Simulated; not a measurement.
An input meant for the cluster C3⁻ (charge -1, doublet; atoms displaced at random, 0.08 Å in each coordinate).

```yaml
crystal:
  periodic: [false, false, false]
  atoms:
    - {symbol: C, position_ang: [-0.077768, -0.133147, -0.029989]}
    - {symbol: C, position_ang: [0.445720, -1.312847, -0.150082]}
    - {symbol: C, position_ang: [-0.114829, 1.164333, 0.547656]}
basis:
  gaussian: {orbitals: ANO-RCC-VTZP}
total_charge: -1
magnetization: {spin_polarized: true, initial_magnetization: 1}
hamiltonian: {xc: {name: CAM-B3LYP}, dispersion: d4}
scf: {omitted_lower_state_checks: [starts]}
relax: {f_tol: 0.0001, max_steps: 1}
output: {forces: true}
```

```sh
$ dft run in.yaml --threads 4 --pin off --events-out ev --progress --plain --max-ram 3916MiB
```

It prints (some lines left out):

```
Functional definition: CAM-B3LYP
  name "CAM-B3LYP"
  cite "Yanai, Tew & Handy, Chem. Phys. Lett. 393, 51 (2004) doi:10.1016/j.cplett.2004.06.011"
  cite "Iikura, Tsuneda, Yanai & Hirao, J. Chem. Phys. 115, 3540 (2001) doi:10.1063/1.1383587"
  cite "Becke, Phys. Rev. A 38, 3098 (1988) doi:10.1103/PhysRevA.38.3098"
  cite "Lee, Yang & Parr, Phys. Rev. B 37, 785 (1988) doi:10.1103/PhysRevB.37.785"
  cite "Vosko, Wilk & Nusair, Can. J. Phys. 58, 1200 (1980) doi:10.1139/p80-159"
  parameter alpha = 0.19
  parameter beta = 0.46
  parameter omega = 0.33/bohr
  parameter ac = 0.81
  # Exact exchange under (alpha + beta erf(omega r))/r, Becke's under what is left of 1/r.
  exchange = (1 - alpha - beta)*b88_x + beta*b88_x_sr(omega) + alpha*exact_x + beta*exact_x_lr(omega)
  correlation = (1 - ac)*vwn5_c + ac*lyp_c
these checks for a lower state are left out or cut short: starts
609 factors; their error is unknown
198 factors; integrals over basis functions are off by at most 7.3e-6 eV
mean field evaluation 1: about -3104.8145 eV, gradient 1.0e1 eV
mean field evaluation 2: about -3104.4249 eV, gradient 1.4e1 eV
mean field evaluation 4: about -3105.5763 eV, gradient 1.2e0 eV
mean field evaluation 8: about -3105.5919 eV, gradient 6.8e-2 eV
mean field evaluation 16: about -3105.5752 eV, gradient 7.9e-4 eV
mean field evaluation 32: about -3105.5752 eV, gradient 7.3e-6 eV
mean field -3105.57521365 eV, -114.1277840672 hartree, gradient 7.3e-6 eV, S^2 0.781765; 0 other end points of the search recorded, 0 dependent functions left out
the calculation of the forces begins
reference -3105.57531198 eV, -114.1277876808 hartree; 10, 9 occupied and 80, 81 virtual orbitals, 609 factors
relax step   1: F+E_penalty+E_count = -3105.62129155 eV  Δ(F+E_penalty+E_count) = +0.000e0 eV  max|allowed force component| = 4.145e0 eV/Å  Δτ_max = 0.0000 Å  (56 SCF iters, accepted)
Error: geometry relaxation did not converge after 1 steps: max|allowed force component| = 4.14e0 eV/Å (threshold 1.0e-4). Raise `relax.max_steps` over both its present limit and 1, loosen `relax.f_tol`, or start from a geometry closer to equilibrium. Where this run's directory can be resumed (`checkpoint.write`), a resume goes on for up to `relax.max_steps` more
```

In this input the relaxation is allowed too few steps for its threshold. The SCF steps converged, but the relaxation ran out of steps.

Time and hardware: the run behind this (3 atoms in its input) lasted 2.2 s of wall time on 4 threads of Arm Neoverse V2. The host was shared with other jobs. The program was a development build.
